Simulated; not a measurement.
Task: KBr (rock salt, space group No. 225) is relaxed with DFT-PBE with PAW potentials. What lattice parameters of the conventional cell result?

Result: a = 6.706 Å.

Task: Is it a metal or does it have a gap at this level?

Result: A gap of 4.31 eV, direct.

Measured, for comparison: gap (eV) 7.40 [temperature not stated; as given in arXiv:cond-mat/9809176] against 4.31 (no spin–orbit coupling); a (Å) 6.541 [0 K or low temperature; as given in Klaus Doll, Hermann Stoll, Physical review. B, Condensed matter (1998), arXiv:cond-mat/9801031] against 6.706. The calculation is for a static lattice.

Space group Fm-3m (rock salt). Symmetry was held in the PBE relaxation. Scalar-relativistic: spin–orbit coupling is off unless named, which matters more the heavier the elements.

Potentials: the later of the program's two PAW sets.
